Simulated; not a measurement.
For antiferromagnetic bcc Cr, PBE (PAW) gives:

```
Item                            Result
-----------------------------  -------
lattice constant a             2.866 Å
bulk modulus B0                183 GPa
band gap at the measured cell  0.00 eV
magnetic moment                1.02 μB
```

**Question.** What does PBE0 (plane waves, PAW) give for the same quantities?

**Answer.** 
- lattice constant a: 3.045 Å (goes up by 6.2 %)
- bulk modulus: 101 GPa (drops by 45 %)
- band gap at the measured cell: 0.69 eV (rises by 0.69 eV)
- magnetic moment: 3.15 μB (increases by 2.13 μB)

For comparison: lattice constant a 2.877 Å (measured, corrected for temperature and zero-point phonon effects; as tabulated in Levämäki et al. (2014), arXiv:1402.3671); bulk modulus 194 GPa (measured, corrected for temperature and zero-point phonon effects, our sources range from 174 to 205; as tabulated in Levämäki et al. (2014), arXiv:1402.3671).

Changes are worked out from the printed values.

Unless a cell is named, each level is at its own relaxed cell (PBE 11.77, PBE0 14.11 Å³/atom).

A gap of zero means that the bands touch or overlap. Density-functional gaps are differences of (generalised) Kohn–Sham levels.

Spin-polarised runs: PBE (opposed moments), PBE0 (opposed moments).

Caveats: the cell is over a tenth larger than the published one: the level's own overestimate first of all, though another phase or state, or a fault of the published cell, is possible (PBE0); the commensurate order stands in for chromium's spin-density wave, and the size of the moments varies much between levels (PBE, PBE0). The program's density-functional and Hartree–Fock values are scalar-relativistic unless marked +SOC, with PAW data made under PBE.

The program is an electronic-structure code.
